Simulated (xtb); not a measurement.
# C5H8 (spiropentane): GFN2-xTB, part 2 of 2

xtb 6.7.1. Earlier steps stand in the parts before.

## 3. The doublet cation at the same level

struc.xyz reads:

```xyz
13
C5H8
C     -0.63370     0.28275     1.30553
C     -1.02188    -0.94128     0.50355
C      0.00038     0.00053     0.00049
C      1.36801    -0.07048    -0.55569
C      0.28803     0.72929    -1.25296
H     -0.05379     0.13937     2.20624
H     -1.34425     1.09433     1.37189
H     -1.99370    -0.95304     0.03088
H     -0.70375    -1.90902     0.86387
H      1.69382    -0.99343    -1.01380
H      2.16025     0.46912    -0.05670
H     -0.11221     0.34425    -2.18012
H      0.35280     1.80761    -1.22318
```

Run with:

```bash
xtb struc.xyz --grad -c 1 -u 1 --json > struc.out 2> xtb.err
```

Output:

```text
* xtb version 6.7.1
   ID    Z sym.   atoms
    1    6 C      1-5
    2    1 H      6-13

           -------------------------------------------------
          |                Calculation Setup                |
           -------------------------------------------------

          program call               : xtb struc.xyz --grad -c 1 -u 1 --json
          coordinate file            : struc.xyz
          omp threads                :                     1

           -------------------------------------------------
          |                 G F N 2 - x T B                 |
           -------------------------------------------------

      * Hamiltonian:
        H0-scaling (s, p, d)           1.850000    2.230000    2.230000
        zeta-weighting                 0.500000
      * Dispersion:
        s8                             2.700000
        a1                             0.520000
        a2                             5.000000
        s9                             5.000000
      * Repulsion:
        kExp                           1.500000    1.000000
        rExp                           1.000000
      * Coulomb:
        alpha                          2.000000
        third order                    shell-resolved
        anisotropic                    true
        a3                             3.000000
        a5                             4.000000
        cn-shift                       1.200000
        cn-exp                         4.000000
        max-rad                        5.000000

          ...................................................
          :                      SETUP                      :
          :.................................................:
          :  # basis functions                  28          :
          :  # atomic orbitals                  28          :
          :  # shells                           18          :
          :  # electrons                        27          :
          :  max. iterations                   250          :
          :  Hamiltonian                  GFN2-xTB          :
          :  restarted?                      false          :
          :  GBSA solvation                  false          :
          :  PC potential                    false          :
          :  electronic temp.          300.0000000     K    :
          :  accuracy                    1.0000000          :
          :  -> integral cutoff          0.2500000E+02      :
          :  -> integral neglect         0.1000000E-07      :
          :  -> SCF convergence          0.1000000E-05 Eh   :
          :  -> wf. convergence          0.1000000E-03 e    :
          :  Broyden damping             0.4000000          :
          :  net charge                          1          :
          :  unpaired electrons                  1          :
          ...................................................

 iter      E             dE          RMSdq      gap      omega  full diag
   1    -14.4201675 -0.144202E+02  0.252E+00    9.75       0.0  T
   2    -14.4234152 -0.324764E-02  0.274E+00    9.67       1.0  T
   3    -14.4485995 -0.251843E-01  0.120E+00    9.72       1.0  T
   4    -14.4487374 -0.137894E-03  0.395E-01    9.71       1.0  T
   5    -14.4491598 -0.422418E-03  0.795E-02    9.71       1.0  T
   6    -14.4491361  0.237536E-04  0.686E-02    9.71       1.0  T
   7    -14.4491588 -0.227007E-04  0.353E-02    9.71       1.0  T
   8    -14.4491668 -0.806292E-05  0.369E-03    9.71       7.5  T
   9    -14.4491668 -0.224880E-07  0.286E-03    9.71       9.7  T
  10    -14.4491669 -0.221873E-07  0.956E-04    9.71      29.0  T
  11    -14.4491669 -0.177713E-08  0.173E-04    9.71     160.2  T

   *** convergence criteria satisfied after 11 iterations ***

         #    Occupation            Energy/Eh            Energy/eV
      -------------------------------------------------------------
         1        2.0000           -0.8937155             -24.3192
       ...           ...                  ...                  ...
         8        2.0000           -0.7274915             -19.7961
         9        2.0000           -0.6765342             -18.4094
        10        2.0000           -0.6611410             -17.9906
        11        2.0000           -0.6541928             -17.8015
        12        1.8893           -0.6440279             -17.5249
        13        1.5562           -0.6422626             -17.4769
        14        1.5545           -0.6422564             -17.4767 (HOMO)
        15                         -0.2852726              -7.7627 (LUMO)
        16                         -0.2852615              -7.7624
        17                         -0.1586034              -4.3158
        18                         -0.1006921              -2.7400
        19                         -0.1006284              -2.7382
       ...                                ...                  ...
        28                          0.2414468               6.5701
      -------------------------------------------------------------
                  HL-Gap            0.3569838 Eh            9.7140 eV
             Fermi-level           -0.5529064 Eh          -15.0453 eV

 SCC (total)                   0 d,  0 h,  0 min,  0.005 sec
 SCC setup                      ...        0 min,  0.000 sec (  1.758%)
 Dispersion                     ...        0 min,  0.000 sec (  1.175%)
 classical contributions        ...        0 min,  0.000 sec (  0.367%)
 integral evaluation            ...        0 min,  0.001 sec ( 14.090%)
 iterations                     ...        0 min,  0.003 sec ( 48.997%)
 molecular gradient             ...        0 min,  0.002 sec ( 31.274%)
 printout                       ...        0 min,  0.000 sec (  2.169%)

         :::::::::::::::::::::::::::::::::::::::::::::::::::::
         ::                     SUMMARY                     ::
         :::::::::::::::::::::::::::::::::::::::::::::::::::::
         :: total energy             -14.199385559919 Eh    ::
         :: gradient norm              0.027638395669 Eh/a0 ::
         :: HOMO-LUMO gap              9.714023912567 eV    ::
         ::.................................................::
         :: SCC energy               -14.449158574593 Eh    ::
         :: -> isotropic ES            0.095979279965 Eh    ::
         :: -> anisotropic ES         -0.011015509244 Eh    ::
         :: -> anisotropic XC          0.011412277959 Eh    ::
         :: -> dispersion             -0.005148434474 Eh    ::
         :: repulsion energy           0.249773014674 Eh    ::
         :: add. restraining           0.000000000000 Eh    ::
         :: total charge               1.000000000000 e     ::
         :::::::::::::::::::::::::::::::::::::::::::::::::::::

           -------------------------------------------------
          |                Property Printout                |
           -------------------------------------------------

    * Orbital Energies and Occupations

         #    Occupation            Energy/Eh            Energy/eV
      -------------------------------------------------------------
         1        2.0000           -0.8937155             -24.3192
         2        2.0000           -0.8674151             -23.6036
         3        2.0000           -0.7912444             -21.5309
         4        2.0000           -0.7912329             -21.5305
         5        2.0000           -0.7652342             -20.8231
         6        2.0000           -0.7353839             -20.0108
         7        2.0000           -0.7353710             -20.0105
         8        2.0000           -0.7274915             -19.7961
         9        2.0000           -0.6765342             -18.4094
        10        2.0000           -0.6611410             -17.9906
        11        2.0000           -0.6541928             -17.8015
        12        1.8893           -0.6440279             -17.5249
        13        1.5562           -0.6422626             -17.4769
        14        1.5545           -0.6422564             -17.4767 (HOMO)
        15                         -0.2852726              -7.7627 (LUMO)
        16                         -0.2852615              -7.7624
        17                         -0.1586034              -4.3158
        18                         -0.1006921              -2.7400
        19                         -0.1006284              -2.7382
        20                         -0.0239401              -0.6514
        21                          0.0058203               0.1584
        22                          0.0082846               0.2254
        23                          0.0084282               0.2293
        24                          0.0981833               2.6717
        25                          0.0982541               2.6736
       ...                                ...                  ...
        28                          0.2414468               6.5701
      -------------------------------------------------------------
                  HL-Gap            0.3569838 Eh            9.7140 eV
             Fermi-level           -0.5529064 Eh          -15.0453 eV

     #   Z          covCN         q      C6AA      α(0)
     1   6 C        3.805    -0.049    21.442     6.592
     2   6 C        3.805    -0.048    21.437     6.591
     3   6 C        3.912     0.116    18.637     6.136
     4   6 C        3.805    -0.049    21.441     6.592
     5   6 C        3.805    -0.048    21.438     6.591
     6   1 H        0.926     0.135     1.499     1.914
     7   1 H        0.926     0.135     1.499     1.914
     8   1 H        0.926     0.135     1.499     1.915
     9   1 H        0.926     0.135     1.500     1.915
    10   1 H        0.926     0.135     1.499     1.914
    11   1 H        0.926     0.135     1.499     1.915
    12   1 H        0.926     0.135     1.499     1.914
    13   1 H        0.926     0.135     1.500     1.915

 Mol. C6AA /au·bohr⁶  :       1062.059628
 Mol. C8AA /au·bohr⁸  :      24556.769689
 Mol. α(0) /au        :         47.819874

Wiberg/Mayer (AO) data.
largest (>0.10) Wiberg bond orders for each atom

 ---------------------------------------------------------------------------
     #   Z sym  total        # sym  WBO       # sym  WBO       # sym  WBO
 ---------------------------------------------------------------------------
     1   6 C    3.757 --     2 C    0.969     6 H    0.926     7 H    0.926
                             3 C    0.891
     2   6 C    3.756 --     1 C    0.969     9 H    0.926     8 H    0.926
                             3 C    0.889
     3   6 C    3.598 --     1 C    0.891     4 C    0.890     5 C    0.890
                             2 C    0.889
     4   6 C    3.757 --     5 C    0.969    11 H    0.926    10 H    0.926
                             3 C    0.890
     5   6 C    3.757 --     4 C    0.969    13 H    0.926    12 H    0.926
                             3 C    0.890
     6   1 H    0.955 --     1 C    0.926
     7   1 H    0.955 --     1 C    0.926
     8   1 H    0.955 --     2 C    0.926
     9   1 H    0.955 --     2 C    0.926
    10   1 H    0.955 --     4 C    0.926
    11   1 H    0.955 --     4 C    0.926
    12   1 H    0.955 --     5 C    0.926
    13   1 H    0.955 --     5 C    0.926
 ---------------------------------------------------------------------------

Topologies differ in total number of bonds
Writing topology from bond orders to xtbtopo.mol

molecular dipole:
                 x           y           z       tot (Debye)
 q only:       -0.000       0.000      -0.000
   full:       -0.000      -0.000      -0.000       0.001
molecular quadrupole (traceless):
                xx          xy          yy          xz          yz          zz
 q only:        0.540       0.989      -1.563      -2.724      -1.080       1.023
  q+dip:        0.318       0.581      -0.918      -1.596      -0.631       0.600
   full:        0.399       0.730      -1.154      -2.008      -0.795       0.754

           -------------------------------------------------
          | TOTAL ENERGY              -14.199385559919 Eh   |
          | GRADIENT NORM               0.027638395669 Eh/α |
          | HOMO-LUMO GAP               9.714023912567 eV   |
           -------------------------------------------------

------------------------------------------------------------------------
------------------------------------------------------------------------
 total:
 * wall-time:     0 d,  0 h,  0 min,  0.014 sec
 *  cpu-time:     0 d,  0 h,  0 min,  0.014 sec
 * ratio c/w:     1.000 speedup
 SCF:
 * wall-time:     0 d,  0 h,  0 min,  0.005 sec
 *  cpu-time:     0 d,  0 h,  0 min,  0.005 sec
 * ratio c/w:     1.000 speedup
```

Standard error:

```text
normal termination of xtb
```

Wall time 0.038 s (1 thread of Intel Xeon Platinum 8375C at 2.90GHz (Ice Lake), shared host).

## 4. Results

What follows sums up all 2 parts.

At GFN2-xTB:

```
                                          quantity          value
                        singlet C5H8: total energy   -14.72330 Eh
                       singlet C5H8: dipole moment         0.00 D
                         singlet C5H8: HOMO energy      -11.08 eV
                         singlet C5H8: LUMO energy       -1.36 eV
                       singlet C5H8: HOMO–LUMO gap        9.73 eV
                   singlet C5H8: dispersion energy  -16.77 kJ/mol
            singlet C5H8: largest force on an atom     0.007 eV/Å
      singlet C5H8: mean polarisability (D4 model)     53.0 bohr³
                      doublet cation: total energy   -14.19939 Eh
       doublet cation: HOMO energy (partly filled)      -17.48 eV
                       doublet cation: LUMO energy       -7.76 eV
                 doublet cation: dispersion energy  -13.52 kJ/mol
          doublet cation: largest force on an atom     0.660 eV/Å
    doublet cation: mean polarisability (D4 model)     47.8 bohr³
vertical ionisation energy (to the doublet cation)      14.257 eV
```

**Reading.** The vertical ionisation energy comes to 14.26 eV (1376 kJ/mol). No empirical shift is applied, and without it xTB methods put this difference several eV too high. Experiment gives 54.3 bohr³ for the mean polarisability (NIST CCCBDB), so the computed value is 1.3 bohr³ (2.4 %) too low. Mulliken charges (doublet cation) run from -0.05 on C1 to +0.13 on H6.
